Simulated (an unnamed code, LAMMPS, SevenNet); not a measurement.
Ladder of methods for the elastic constant C11 of bcc Fe

Reference value: 243 GPa (measured, 4 K, not corrected to a static lattice, sources range from 236 to 243; as tabulated in Sha and Cohen (2006), arXiv:cond-mat/0612308).

Q: What do ReaxFF Fe_O_C_H, SevenNet-0, LDA, PBE, PBEsol give, and how far is each from the reference?

A: 
```tsv
level (code)	value (GPa)	cell (Å³/atom)	difference (%)
ReaxFF Fe_O_C_H (LAMMPS)	283	11.41	+16.5
SevenNet-0 (SevenNet)	123	11.52	-49
LDA (unnamed code)	363	10.40	+49
PBE (unnamed code)	275	11.34	+13.2
PBEsol (unnamed code)	330	10.83	+36
```

Leaving aside ReaxFF Fe_O_C_H, which can be fitted to such values or carry a doubt: Of these levels PBE (+13.2 %) comes nearest. Farthest off: SevenNet-0 (-49 %), LDA (+49 %). Of these only PBE lands within 20 %. LDA, the stiffest level here, also has the smallest cell.

The reference has no zero-point or thermal correction, while the calculations are for a static lattice, so the differences are not the levels' errors alone. Spin-polarised runs: LDA (parallel moments), PBE (parallel moments), PBEsol (parallel moments). Each level is taken at its own relaxed cell. The unnamed code's density-functional and Hartree–Fock values are scalar-relativistic unless marked +SOC, with PAW data made under PBE.

Empirical potentials (ReaxFF Fe_O_C_H) are fitted to chosen data, which need not cover the solid at hand: agreement can be built in, and what lay outside the fit can be far off. Machine-learned potentials (SevenNet-0) are trained on DFT data, which may include these solids.

Differences are worked out from the printed values.

The unnamed code is an electronic-structure program.
